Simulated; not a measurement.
# NH₃ (singlet): one geometry, many settings at distance N1–H4 = 1.131 Å

Aim: run NH₃ (singlet) at one geometry under a spread of methods and options, and see what each costs and gives.

Program: an electronic-structure code, Gaussian basis. Level of theory: the settings change from run to run. These are calculated values, not measurements.

15 further runs of the same task are left out: 2 for a known fault of the program, 10 that didn't finish, 3 set aside as unsound or not needed.

### Step 1. The geometry

The geometry derives from a PBE0/def2-TZVP stationary point (not a proven minimum). One bond is set to the value named and the two fragments are kept rigid.

4 atoms, charge 0, spin multiplicity 1.

Atoms are counted from 1 here; the program's logs count them from 0.

Bond lengths: N1–H2 1.012 Å, N1–H3 1.012 Å, N1–H4 1.131 Å. Angles: H2–N1–H3 107.1°, H2–N1–H4 107.1°, H3–N1–H4 107.1°.

### Step 2. BCCD(T) on RHF/6-31G

Input file in.yaml:

```yaml
crystal:
  periodic: [false, false, false]
  atoms:
    - {symbol: N, position_ang: [0.003541, 0.005612, -0.069271]}
    - {symbol: H, position_ang: [0.941728, 0.018636, 0.311141]}
    - {symbol: H, position_ang: [-0.479405, 0.813893, 0.302913]}
    - {symbol: H, position_ang: [-0.511534, -0.910511, 0.348554]}
basis:
  gaussian: {orbitals: 6-31G}
magnetization: {spin_polarized: false}
correlation: {method: bccd_t, electrons: valence}
accuracy: high
```

Launch:

```sh
> dft run in.yaml --threads 1 --pin off --events-out ev --progress --plain --max-ram 2393MiB
```

Standard output, shortened:

```text
Functional definition: HF
  name "HF"
  cite "Fock, Z. Phys. 61, 126 (1930) doi:10.1007/BF01340294"
  parent pbe
[...]
350 factors; integrals over basis functions are off by at most 2.8e-9 eV
[...]
mean field -1527.92648301 eV, -56.1502625847 hartree, gradient 3.5e-8 eV, S^2 0.000000; 0 other end points of the search recorded, 0 dependent functions left out
1 core orbitals not correlated: weight in the atoms' cores, before any rotation towards them, 1.000 or more for the frozen orbitals, at most 0.000 for the correlated occupied ones
reference -1527.92648301 eV, -56.1502625847 hartree; 4, 4 occupied and 10, 10 virtual orbitals, 350 factors
second order -3.24687311 eV of doubles, -0.00000000 eV of singles
cycle   1  -3.46184714 eV  change   -2.1e-1 eV  update   3.9e-2
[...]
cycle  19  -3.61040097 eV  change  -4.6e-10 eV  update  2.7e-10
perturbative correction -0.04662692 eV, -0.0017135076 hartree
Total energy: -1531.58351089 eV, -56.2846558808 hartree
```

Wall time 0.18 s (1 thread of Arm Neoverse V2, shared host).

From the report: correlation -3.6570 eV; largest double amplitude 0.05.

### Step 3. MRCISD+Q(4,2)/6-31G

in.yaml, as its differences from that of step 2:

```diff
@@ -8,5 +8,3 @@
 basis:
-  gaussian: {orbitals: 6-31G}
-magnetization: {spin_polarized: false}
-correlation: {method: bccd_t, electrons: valence}
-accuracy: high
+  gaussian: {orbitals: 6-31G, point_charges: [{charge: 0.50, position_ang: [4.994, -0.748, -0.995]}]}
+correlation: {method: fic_mrcisd_q, electrons: outside_noble_gas, active_space: {window: {electrons: 4, orbitals: 2}}}
```

The command is unchanged.

Standard output, shortened:

```text
Functional definition: HF
  name "HF"
  cite "Fock, Z. Phys. 61, 126 (1930) doi:10.1007/BF01340294"
  parent pbe
[...]
228 factors; integrals over basis functions are off by at most 3.0e-4 eV
[...]
mean field -1527.94009993 eV, -56.1507629974 hartree, gradient 3.6e-6 eV, S^2 0.000000; 0 other end points of the search recorded, 0 dependent functions left out
reference -1527.94009993 eV, -56.1507629974 hartree; 5, 5 occupied and 10, 10 virtual orbitals, 228 factors
state -1527.94009993 eV, -56.1507629974 hartree
contracted CI cycle   1: correlation 0.00000000 eV, 0.0000000000 hartree, residual 1.64e1 eV
contracted CI cycle   2: correlation -3.28550818 eV, -0.1207401985 hartree, residual 3.04e0 eV
contracted CI cycle   3: correlation -3.44749953 eV, -0.1266932708 hartree, residual 7.13e-1 eV
contracted CI cycle   4: correlation -3.45692618 eV, -0.1270396938 hartree, residual 1.78e-1 eV
contracted CI cycle   5: correlation -3.45755793 eV, -0.1270629102 hartree, residual 4.55e-2 eV
contracted CI cycle   6: correlation -3.45760416 eV, -0.1270646092 hartree, residual 1.40e-2 eV
contracted CI cycle   7: correlation -3.45760849 eV, -0.1270647684 hartree, residual 4.85e-3 eV
contracted CI cycle   8: correlation -3.45760906 eV, -0.1270647893 hartree, residual 1.42e-3 eV
contracted CI cycle   9: correlation -3.45760910 eV, -0.1270647907 hartree, residual 3.80e-4 eV
state -1527.94009993 eV, -56.1507629974 hartree; corrected -1531.57362006 eV, -56.2842923994 hartree
WARN: 2 active orbitals are nearly empty or full. The corrections depend on them more than the energy does, and are more stable in an active space without them
Total energy: -1531.57362006 eV, -56.2842923994 hartree
```

Wall time 0.15 s (1 thread of Arm Neoverse V2, shared host).

From the report: 1 determinant; active occupations 2.00, 2.00. The report marks this result as in doubt.

### Step 4. CASCI(4,7)/6-31G*

Input file in.yaml:

```yaml
crystal:
  periodic: [false, false, false]
  atoms:
    - {symbol: N, position_ang: [0.003541, 0.005612, -0.069271]}
    - {symbol: H, position_ang: [0.941728, 0.018636, 0.311141]}
    - {symbol: H, position_ang: [-0.479405, 0.813893, 0.302913]}
    - {symbol: H, position_ang: [-0.511534, -0.910511, 0.348554]}
basis:
  gaussian: {orbitals: "6-31G*"}
hamiltonian: {pseudopotentials: {relativity: scalar}}
correlation: {active_space: {window: {electrons: 4, orbitals: 7}, fixed_orbitals: true}}
accuracy: high
scf: {lower_state_search: light}
output: {forces: true}
```

Same command.

Standard output, shortened:

```text
Functional definition: HF
  name "HF"
  cite "Fock, Z. Phys. 61, 126 (1930) doi:10.1007/BF01340294"
  parent pbe
[...]
404 factors; integrals over basis functions are off by at most 2.0e-9 eV
[...]
mean field -1529.27703805 eV, -56.1998945671 hartree, gradient 2.2e-8 eV, S^2 0.000000; 0 other end points of the search recorded, 0 dependent functions left out
reference -1529.27703805 eV, -56.1998945671 hartree; 5, 5 occupied and 16, 16 virtual orbitals, 404 factors
state -1529.60560674 eV, -56.2119692438 hartree
[...]
Total energy: -1529.60560674 eV, -56.2119692438 hartree
Relativity: scalar
Atom 0 at     0.003541     0.005612    -0.069271 Å, force    -1.183789    -2.108328     0.687904 eV/Å
Atom 1 at     0.941728     0.018636     0.311141 Å, force    -0.482841    -0.066778     0.100542 eV/Å
Atom 2 at    -0.479405     0.813893     0.302913 Å, force     0.194737    -0.445946     0.104465 eV/Å
Atom 3 at    -0.511534    -0.910511     0.348554 Å, force     1.471893     2.621052    -0.892912 eV/Å
Dipole moment:     0.016847     0.034116     0.387637 e Å
```

Wall time 0.15 s (1 thread of Arm Neoverse V2, shared host).

From the report: 221 determinants; active occupations 2.00, 1.99, 0.01, 0.00, 0.00, 0.00, 0.00.

### Step 5. BCCD on UHF/6-31G

Input file in.yaml:

```yaml
crystal:
  periodic: [false, false, false]
  atoms:
    - {symbol: N, position_ang: [0.003541, 0.005612, -0.069271]}
    - {symbol: H, position_ang: [0.941728, 0.018636, 0.311141]}
    - {symbol: H, position_ang: [-0.479405, 0.813893, 0.302913]}
    - {symbol: H, position_ang: [-0.511534, -0.910511, 0.348554]}
basis:
  gaussian: {orbitals: 6-31G}
magnetization: {spin_polarized: true, initial_magnetization: 0}
correlation: {method: bccd, electrons: outside_noble_gas}
```

Same command.

Standard output, shortened:

```text
Functional definition: HF
  name "HF"
  cite "Fock, Z. Phys. 61, 126 (1930) doi:10.1007/BF01340294"
  parent pbe
[...]
228 factors; integrals over basis functions are off by at most 2.7e-4 eV
[...]
mean field -1527.92651062 eV, -56.1502635995 hartree, gradient 2.5e-6 eV, S^2 0.000000; 0 other end points of the search recorded, 0 dependent functions left out
1 core orbitals not correlated: weight in the atoms' cores, before any rotation towards them, 1.000 or more for the frozen orbitals, at most 0.000 for the correlated occupied ones
reference -1527.92651062 eV, -56.1502635995 hartree; 4, 4 occupied and 10, 10 virtual orbitals, 228 factors
second order -3.24681785 eV of doubles, -0.00000000 eV of singles
cycle   1  -3.46182256 eV  change   -2.2e-1 eV  update   3.9e-2
[...]
cycle   9  -3.61039009 eV  change    1.1e-6 eV  update   2.4e-6
Total energy: -1531.53690071 eV, -56.2829429881 hartree
```

Run time: 0.24 s. Hardware: 1 thread of Arm Neoverse V2, shared host.

From the report: ⟨S²⟩ of the determinant 0.000 (pure singlet: 0.00); correlation -3.6104 eV; largest double amplitude 0.05.

### Step 6. BCCD on UHF/def2-SVPD

in.yaml, as its differences from that of step 5:

```diff
@@ -8,4 +8,4 @@
 basis:
-  gaussian: {orbitals: 6-31G}
+  gaussian: {orbitals: def2-SVPD}
 magnetization: {spin_polarized: true, initial_magnetization: 0}
-correlation: {method: bccd, electrons: outside_noble_gas}
+correlation: {method: bccd, electrons: all}
```

The command is unchanged.

Standard output, shortened:

```text
Functional definition: HF
  name "HF"
  cite "Fock, Z. Phys. 61, 126 (1930) doi:10.1007/BF01340294"
  parent pbe
[...]
432 factors; integrals over basis functions are off by at most 9.3e-4 eV
[...]
mean field -1527.81294418 eV, -56.1460901098 hartree, gradient 7.5e-7 eV, S^2 0.000000; 0 other end points of the search recorded, 0 dependent functions left out
reference -1527.81294418 eV, -56.1460901098 hartree; 5, 5 occupied and 39, 39 virtual orbitals, 432 factors
second order -5.58039841 eV of doubles, -0.00000000 eV of singles
cycle   1  -5.82745419 eV  change   -2.5e-1 eV  update   4.6e-2
[...]
cycle   9  -5.97978809 eV  change   -1.0e-6 eV  update   6.9e-6
Total energy: -1533.79273227 eV, -56.3658432689 hartree
```

Run time: 0.78 s. Hardware: 1 thread of Arm Neoverse V2, shared host.

From the report: ⟨S²⟩ of the determinant 0.000 (pure singlet: 0.00); correlation -5.9798 eV; largest double amplitude 0.03.

### Step 7. BCCD(T)/6-31G

in.yaml, as its differences from that of step 6:

```diff
@@ -8,4 +8,7 @@
 basis:
-  gaussian: {orbitals: def2-SVPD}
-magnetization: {spin_polarized: true, initial_magnetization: 0}
-correlation: {method: bccd, electrons: all}
+  gaussian: {orbitals: 6-31G}
+magnetization: {spin_polarized: false}
+hamiltonian: {xc: {name: PBE}}
+correlation: {method: bccd_t, electrons: outside_noble_gas}
+scf: {lower_state_search: off}
+output: {forces: true}
```

The command is unchanged.

Standard output, shortened:

```text
Functional definition: PBE
  name "PBE"
  cite "Perdew, Burke & Ernzerhof, Phys. Rev. Lett. 77, 3865 (1996) doi:10.1103/PhysRevLett.77.3865"
  parent pbe
[...]
228 factors; integrals over basis functions are off by at most 2.7e-4 eV
[...]
mean field -1535.95654640 eV, -56.4453619715 hartree, gradient 1.4e-6 eV, S^2 0.000000; 0 other end points of the search recorded, 0 dependent functions left out
1 core orbitals not correlated: weight in the atoms' cores, before any rotation towards them, 1.000 or more for the frozen orbitals, at most 0.000 for the correlated occupied ones
reference -1527.84776985 eV, -56.1473699296 hartree; 4, 4 occupied and 10, 10 virtual orbitals, 228 factors
second order -3.30360092 eV of doubles, -0.05695242 eV of singles
cycle   1  -3.52590395 eV  change   -1.7e-1 eV  update   4.0e-2
[...]
cycle   8  -3.67147542 eV  change   -2.4e-6 eV  update   4.7e-6
perturbative correction -0.04663889 eV, -0.0017139474 hartree
[...]
Total energy: -1531.56588416 eV, -56.2840081102 hartree
Atom 0 at     0.003541     0.005612    -0.069271 Å, force    -1.596145    -2.839031     1.285170 eV/Å
Atom 1 at     0.941728     0.018636     0.311141 Å, force     0.663447    -0.157881     0.001563 eV/Å
Atom 2 at    -0.479405     0.813893     0.302913 Å, force    -0.481569     0.482863    -0.005066 eV/Å
Atom 3 at    -0.511534    -0.910511     0.348554 Å, force     1.414267     2.514050    -1.281666 eV/Å
Dipole moment:     0.003303     0.010669     0.460626 e Å
Checks for a lower state left out: starts, cluster_reference, orbital_swaps, neighbouring_geometries, increment
```

Run time: 0.48 s. Hardware: 1 thread of Arm Neoverse V2, shared host.

From the report: correlation -3.7181 eV; largest double amplitude 0.05.

### Step 8. CASSCF(4,8)/def2-mTZVP

Input file in.yaml:

```yaml
crystal:
  periodic: [false, false, false]
  atoms:
    - {symbol: N, position_ang: [0.003541, 0.005612, -0.069271]}
    - {symbol: H, position_ang: [0.941728, 0.018636, 0.311141]}
    - {symbol: H, position_ang: [-0.479405, 0.813893, 0.302913]}
    - {symbol: H, position_ang: [-0.511534, -0.910511, 0.348554]}
basis:
  gaussian: {orbitals: def2-mTZVP, point_charges: [{charge: 1.00, position_ang: [5.148, -0.079, 0.211]}]}
correlation: {active_space: {window: {electrons: 4, orbitals: 8}}}
```

Launched as before.

Standard output:

```text
Functional definition: HF
  name "HF"
  cite "Fock, Z. Phys. 61, 126 (1930) doi:10.1007/BF01340294"
  parent pbe
  exchange = exact_x
  correlation = 0
264 factors; integrals over basis functions are off by at most 1.1e-3 eV
mean field evaluation 1: about -1527.3658 eV, gradient 3.0e1 eV
mean field evaluation 2: about -1527.3659 eV, gradient 3.0e1 eV
mean field evaluation 4: about -1529.1403 eV, gradient 1.6e0 eV
mean field evaluation 8: about -1529.1516 eV, gradient 6.7e-4 eV
mean field -1529.15157064 eV, -56.1952837250 hartree, gradient 1.1e-6 eV, S^2 0.000000; 0 other end points of the search recorded, 0 dependent functions left out
reference -1529.15157064 eV, -56.1952837250 hartree; 5, 5 occupied and 23, 23 virtual orbitals, 264 factors
state -1530.97144872 eV, -56.2621630108 hartree
the orbitals are reached from a further start. From the first start the search ends at -1530.96078715 eV, -56.2617712053 hartree
Total energy: -1530.97144872 eV, -56.2621630108 hartree
```

Run time: 2.4 s. Hardware: 1 thread of Arm Neoverse V2, shared host.

From the report: 784 determinants; active occupations 1.97, 1.97, 0.03, 0.02, 0.00, 0.00, 0.00, 0.00.

### Step 9. CCSDTQ on RHF/6-31G

in.yaml, as its differences from that of step 8:

```diff
@@ -8,3 +8,4 @@
 basis:
-  gaussian: {orbitals: def2-mTZVP, point_charges: [{charge: 1.00, position_ang: [5.148, -0.079, 0.211]}]}
-correlation: {active_space: {window: {electrons: 4, orbitals: 8}}}
+  gaussian: {orbitals: 6-31G}
+magnetization: {spin_polarized: false}
+correlation: {method: ccsdtq, electrons: outside_noble_gas, diis_vectors: 4}
```

The command is unchanged.

Standard output, shortened:

```text
Functional definition: HF
  name "HF"
  cite "Fock, Z. Phys. 61, 126 (1930) doi:10.1007/BF01340294"
  parent pbe
[...]
344 factors; integrals over basis functions are off by at most 2.3e-8 eV
[...]
mean field -1527.92648299 eV, -56.1502625840 hartree, gradient 2.3e-6 eV, S^2 0.000000; 0 other end points of the search recorded, 0 dependent functions left out
1 core orbitals not correlated: weight in the atoms' cores, before any rotation towards them, 1.000 or more for the frozen orbitals, at most 0.000 for the correlated occupied ones
reference -1527.92648299 eV, -56.1502625840 hartree; 4, 4 occupied and 10, 10 virtual orbitals, 344 factors
second order -3.24687313 eV of doubles, -0.00000000 eV of singles
cycle   1  -3.45869981 eV  change   -2.1e-1 eV  update   4.3e-2
[...]
cycle  13  -3.66963902 eV  change   -3.7e-7 eV  update   1.5e-7
Total energy: -1531.59612201 eV, -56.2851193307 hartree
```

Wall time 1.4 s (1 thread of Arm Neoverse V2, shared host).

From the report: correlation -3.6696 eV; T1 0.007; largest double amplitude 0.05.

### Step 10. NEVPT2(4,2)/STO-3G

in.yaml, as its differences from that of step 9:

```diff
@@ -8,4 +8,4 @@
 basis:
-  gaussian: {orbitals: 6-31G}
-magnetization: {spin_polarized: false}
-correlation: {method: ccsdtq, electrons: outside_noble_gas, diis_vectors: 4}
+  gaussian: {orbitals: STO-3G}
+correlation: {method: sc_nevpt2, electrons: valence, active_space: {window: {electrons: 4, orbitals: 2}}}
+scf: {lower_state_search: off}
```

The command is unchanged.

Standard output, shortened:

```text
Functional definition: HF
  name "HF"
  cite "Fock, Z. Phys. 61, 126 (1930) doi:10.1007/BF01340294"
  parent pbe
[...]
100 factors; integrals over basis functions are off by at most 7.9e-6 eV
[...]
mean field -1508.72842005 eV, -55.4447467838 hartree, gradient 1.2e-6 eV, S^2 0.000000; 0 other end points of the search recorded, 0 dependent functions left out
reference -1508.72842005 eV, -55.4447467838 hartree; 5, 5 occupied and 3, 3 virtual orbitals, 100 factors
state -1508.72842005 eV, -55.4447467838 hartree
state -1508.72842005 eV, -55.4447467838 hartree; corrected -1510.02283258 eV, -55.4923155669 hartree
WARN: 2 active orbitals are nearly empty or full. The corrections depend on them more than the energy does, and are more stable in an active space without them
Total energy: -1510.02283258 eV, -55.4923155669 hartree
Checks for a lower state left out: stability, starts, cluster_reference, orbital_swaps, neighbouring_geometries, increment
```

Run time: 0.06 s. Hardware: 1 thread of Arm Neoverse V2, shared host.

From the report: 1 determinant; active occupations 2.00, 2.00. The report marks this result as in doubt.

### Step 11. The runs in one table

Where basis and cores are those of an earlier FCI/6-31G run (-1531.5966 eV), and the state is the same kind, the miss against it is given. † marks a result that the program doubts.

```
                                         level         correlated  functions  energy (eV)  from FCI (meV)    time
                          BCCD(T) on RHF/6-31G            valence         15   -1531.5835            13.1  0.18 s
 MRCISD+Q(4,2)/6-31G (beside a point charge) †  outside noble gas         15   -1531.5736                  0.15 s
            CASCI(4,7)/6-31G* (relativity set)                            21   -1529.6056                  0.15 s
                             BCCD on UHF/6-31G  outside noble gas         15   -1531.5369            59.7  0.24 s
                         BCCD on UHF/def2-SVPD                all         44   -1533.7927                  0.78 s
               BCCD(T)/6-31G (on PBE orbitals)  outside noble gas         15   -1531.5659            30.7  0.48 s
CASSCF(4,8)/def2-mTZVP (beside a point charge)                            28   -1530.9714                   2.4 s
                           CCSDTQ on RHF/6-31G  outside noble gas         15   -1531.5961             0.5   1.4 s
                          NEVPT2(4,2)/STO-3G †            valence          8   -1510.0228                  0.06 s
```

### Step 12. What came out

| quantity | value |
| --- | --- |
| runs | 9 |
| quickest | NEVPT2(4,2)/STO-3G †, 0.06 s |
| slowest | CASSCF(4,8)/def2-mTZVP (beside a point charge), 2.4 s |

Total energies in different bases, with other cores or another treatment of relativity can't be set against each other. CASSCF(4,8)/def2-mTZVP (beside a point charge) took 39 times as long as NEVPT2(4,2)/STO-3G †; the jobs differ in more than the method. Among the correlated runs with a miss given, it spans +1 to +60 meV. Cores frozen from Kohn-Sham orbitals shift the total energy.
